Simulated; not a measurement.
Question: HfO2 in space group P2_1/c (No. 14; Hf on 4e, O on 4e, O on 4e) is relaxed with LDA in a plane-wave PAW code. What lattice parameters of the conventional cell result?

Answer: a = 5.047 Å, b = 5.140 Å, c = 5.216 Å, β = 99.6°.

Question: Give the free coordinates with the occupied sites.

Answer: In one choice of origin and axes:

```
atom  site  symmetry       x       y       z
----  ----  --------  ------  ------  ------
Hf      4e         1  0.2778  0.0428  0.2083
O       4e         1  0.0729  0.3408  0.3378
O       4e         1  0.5537  0.2585  0.0187
```

Question: Is it a metal or does it have a gap at this level?

Answer: A gap of 3.94 eV, indirect.

Measured, for comparison: gap (eV) 5.70 [temperature not stated; as given in Kamal Choudhary, Qin Zhang, Andrew C.E. Reid et al., Scientific Data (2018), arXiv:1804.01032] against 3.94 (no spin–orbit coupling). The calculation is for a static lattice.

The cell was relaxed with LDA under the symmetry of its start; of distortions, only those at the zone centre were tested. No spin polarisation was allowed. Spin–orbit coupling is left out wherever it is not named.

Potentials: the later of the program's two PAW sets.
